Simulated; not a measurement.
According to HSE06 in a plane-wave PAW code, KTaO₃ in the cubic perovskite structure (Pm-3m) relaxes to a = 3.986 Å. K has 12 nearest neighbours from 2.82 Å (cuboctahedral); Ta has 6 nearest neighbours from 1.99 Å (octahedral).

It is gapped at this level: 3.58 eV (indirect). The valence maximum lies at R and the conduction minimum at Γ.

The bulk modulus is 212 GPa. Bader charges are K +0.84, Ta +3.10, O -1.31 e.

Measured, for comparison: gap (eV) 3.64 [indirect; temperature not stated; as given in Burak Himmetoglu, Anderson Janotti, Journal of Physics Condensed Matter (2016), arXiv:1601.06205] against 3.58 (no spin–orbit coupling); B₀ (GPa) 220 [temperature not stated; as given in S. Tinte, M. G. Stachiotti, C. O. Rodriguez et al., Physical review. B, Condensed matter (1998), arXiv:cond-mat/9809379] against 212. The calculation is for a static lattice.

Symmetry was held in the HSE06 relaxation. The run is not spin-polarised. The hybrid was solved on a coarse mesh, the path and, where they were found, the r²SCAN edge points; its band edges are the extreme levels among these. Scalar-relativistic: spin–orbit coupling is off unless named, which matters more the heavier the elements.

Potentials: the later of the program's two PAW sets.
